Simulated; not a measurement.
Computed properties of Ni

Ni:
```
CELL_PARAMETERS angstrom
      0.00000     1.71205     1.71205
      1.71205     0.00000     1.71205
      1.71205     1.71205     0.00000
ATOMIC_POSITIONS crystal
  Ni 0.00000 0.00000 0.00000
```
The run is spin-polarised; directions of the spins, atom by atom: ↑.

Space group Fm-3m (No. 225), fcc (Cu type); conventional cell a = b = c = 3.4241 Å, α = β = γ = 90.00°.

Method: plane-wave PAW LDA. Geometry: relaxed at this level of theory. Other levels are named where they apply.

**Cell and energy**

Volume per atom: 10.04 Å³
Density: 9.71 g/cm³

**Electronic structure**

- Electronic character = metallic (no gap)
- Density of states at the Fermi level = 1.7 states/eV per atom (mean over ±0.08 eV)

**Magnetism**

* **Magnetic order**: ferromagnetic
* **Net moment**: 0.61 μB per atom

**Mechanics**

- Bulk modulus (Birch–Murnaghan fit) = 255 GPa
- Pressure derivative B′ = 4.8
- Elastic constants (relaxed ions, GPa) = C11 = 347, C12 = 208, C44 = 160
- Mechanical stability = stable (all eigenvalues of C positive)
- Hill bulk and shear moduli = 254 and 114 GPa
- Young's modulus = 298 GPa
- Poisson's ratio = 0.30
- Debye temperature from the elastic constants = 529 K

Measured values beside these (the calculation is for a static lattice, so differences also hold thermal and zero-point effects unless the basis says static lattice):

| quantity | measured | LDA | basis and source |
|---|---|---|---|
| a (Å) | 3.508 | 3.424 | static lattice; 0 K; static lattice: zero-point anharmonic expansion removed; as given in Daniel Mejia-Rodriguez, S. B. Trickey, Physical review. B. (2018), arXiv:1807.09216 |
| B₀ (GPa) | 192 | 255 | static lattice; 0 K; 0 K value with the zero-point phonon effect removed; as given in Daniel Mejia-Rodriguez, S. B. Trickey, Physical review. B. (2018), arXiv:1807.09216 |
| C11 (GPa) | 261 | 347 | 0 K or low temperature; 0 K; low-temperature values given for 0 K; zero-point effects included; as given in Changle Li, Song Lu, Levente Vitos, Scripta Materialia (2021), arXiv:2102.01972 |
| C12 (GPa) | 151 | 208 | 0 K or low temperature; 0 K; low-temperature values given for 0 K; zero-point effects included; as given in Changle Li, Song Lu, Levente Vitos, Scripta Materialia (2021), arXiv:2102.01972 |
| C44 (GPa) | 132 | 160 | 0 K or low temperature; 0 K; low-temperature values given for 0 K; zero-point effects included; as given in Changle Li, Song Lu, Levente Vitos, Scripta Materialia (2021), arXiv:2102.01972 |

Symmetry was held in the LDA relaxation. Spin order of the final state: ferromagnetic, chosen from 3 collinear starts compared on coarse meshes (ties went to the first, and starts can fall back to one state), not a proven ground state. Textbook magnetic order: ferromagnetic. As this level gives no gap, shear constants depend on the k-mesh and smearing (Fermi–Dirac, 0.1 eV here).

Potentials: the later of the program's two PAW sets.
